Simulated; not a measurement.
In the unnamed program at the PBEsol level (PAW), LaSi2 in the tetragonal phase (I4_1/amd; La on 4b, Si on 8e) relaxes to a = 4.257 Å, c = 13.899 Å. Against the elements it lies at -0.73 eV/atom, with no fitted shifts.

Electronic character: metallic (no gap). Gap from PBEsol with spin–orbit coupling: none (metallic).

An equation-of-state fit gives a bulk modulus of 84.6 GPa.

Measured, for comparison: ΔH_f (eV/atom) -0.59 [room temperature; 298 K; as given in Amanda Wang, Ryan Kingsbury, Matthew McDermott et al., Scientific Reports (2021), doi:10.1038/s41598-021-94550-5] against -0.73. The calculation is for a static lattice.

The workflow started from a Materials Project entry (that database holds measured and hypothetical structures alike); the Crystallography Open Database files this formula in space group No. 141, but the cells were not matched. Its standing as an ambient phase is unchecked. Symmetry was held in the PBEsol relaxation; whether a distortion lowers the energy is not shown. The references are the lowest solids computed at this level, not always the standard phases. Spin–orbit coupling is left out wherever it is not named.

Potentials: the later of the program's two PAW sets.
